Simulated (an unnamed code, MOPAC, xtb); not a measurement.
Spectroscopic constants of CH, multiplicity 2 (the spin of the measured ground state). The T1 diagnostic near the minimum is 0.109, so single-reference values are doubtful.

The constants come from a fifth-degree fit in 1/R (seven points, main isotopes). In def2 and cc sets the state is the lowest found near the PBE0 minimum, followed along R.

Codes used: the unnamed code with Gaussian orbitals; MOPAC for AM1, PM3, PM6, PM7 (differences of heats of formation); xtb for the GFN methods. Each number belongs to the level named beside it. The GFN methods have no spin term and hold the electronic entropy of 300 K.

```csv
level,r_e (Å),ω_e (cm⁻¹),B_e (cm⁻¹),ω_e x_e (cm⁻¹),D_e (eV),dipole (D)
AM1,1.105,3028,14.8,44,-,-
PM3,1.089,3021,15.3,79,-,-
PM6,1.075,2632,15.7,19,-,-
PM7,1.075,2612,15.7,19,-,-
GFN1-xTB,1.096,3040,15.1,41,-,-
GFN2-xTB,1.114,2766,14.6,62,-,-
SVWN5/def2-TZVPP,1.141,2717,13.9,57,4.00,1.48
PBE/def2-TZVPP,1.135,2727,14.1,60,3.67,1.40
r2SCAN/def2-TZVPP,1.118,2859,14.5,62,3.59,1.34
B97M-V/def2-TZVPP,1.119,2844,14.5,63,3.62,1.44
B3LYP/def2-TZVPP,1.123,2828,14.4,59,3.70,1.49
PBE0/def2-TZVPP,1.122,2853,14.4,59,3.60,1.44
BHLYP/def2-TZVPP,1.110,2945,14.7,59,3.58,1.54
CAM-B3LYP/def2-TZVPP,1.120,2873,14.5,57,3.66,1.54
wB97X-V/def2-TZVPP,1.124,2872,14.4,55,3.63,1.53
wB97M-V/def2-TZVPP,1.120,2869,14.5,56,3.65,1.51
B2PLYP/def2-TZVPP,1.119,2855,14.5,61,3.58,-
CCSD/aug-cc-pVTZ,1.121,2857,14.4,62,3.52,-
CCSD/def2-TZVPP,1.120,2860,14.4,63,3.49,-
CCSD/aug-cc-pVQZ,1.119,2868,14.5,62,3.56,-
CCSD/def2-QZVPP,1.119,2868,14.5,62,3.55,-
CCSD(T)/aug-cc-pVTZ,1.123,2837,14.4,63,3.56,-
CCSD(T)/def2-TZVPP,1.122,2840,14.4,64,3.53,-
CCSD(T)/aug-cc-pVQZ,1.121,2847,14.4,63,3.60,-
CCSD(T)/def2-QZVPP,1.121,2848,14.4,64,3.59,-
"CCSD(T)/CBS(aug-cc-pVTZ, aug-cc-pVQZ)",1.120,2852,14.4,63,-,-
"CCSD(T)/CBS(def2-TZVPP, def2-QZVPP)",1.121,2852,14.4,63,-,-
```

D_e counts from each atom's lowest state at the same level, without counterpoise or zero-point energy.

Correlated levels freeze the cores. CBS(a, b) extrapolates the correlation energy as X⁻³ and adds the Hartree–Fock energy of set b. The state that AM1, PM3, PM6, PM7 reach isn't checked; PM7 holds dispersion and hydrogen-bond terms.

Doubts at one or more of the structures used: a spin-contaminated determinant (r2SCAN/def2-TZVPP, PBE0/def2-TZVPP, B2PLYP/def2-TZVPP, CCSD/aug-cc-pVTZ, CCSD/def2-TZVPP, CCSD/aug-cc-pVQZ, CCSD/def2-QZVPP, CCSD(T)/aug-cc-pVTZ, CCSD(T)/def2-TZVPP, CCSD(T)/aug-cc-pVQZ, CCSD(T)/def2-QZVPP, CCSD(T)/CBS(aug-cc-pVTZ, aug-cc-pVQZ), CCSD(T)/CBS(def2-TZVPP, def2-QZVPP)); T1 above 0.05 (CCSD/aug-cc-pVTZ, CCSD/def2-TZVPP, CCSD/aug-cc-pVQZ, CCSD/def2-QZVPP, CCSD(T)/aug-cc-pVTZ, CCSD(T)/def2-TZVPP, CCSD(T)/aug-cc-pVQZ, CCSD(T)/def2-QZVPP, CCSD(T)/CBS(aug-cc-pVTZ, aug-cc-pVQZ), CCSD(T)/CBS(def2-TZVPP, def2-QZVPP)).

Measured for the ground state: r_e 1.1199 Å [Huber and Herzberg (1979), NIST Chemistry WebBook]. ω_e 2860.8 cm-1, ω_e x_e 64.439 cm-1, B_e 14.46 cm-1, α_e 0.53654 cm-1 [Irikura, J. Phys. Chem. Ref. Data 36, 389 (2007)]. D_0 3.469 eV [from 0 K enthalpies of formation in NIST CCCBDB]. dipole 1.46 D [compilation of Liu, Meijer and Pérez-Ríos].
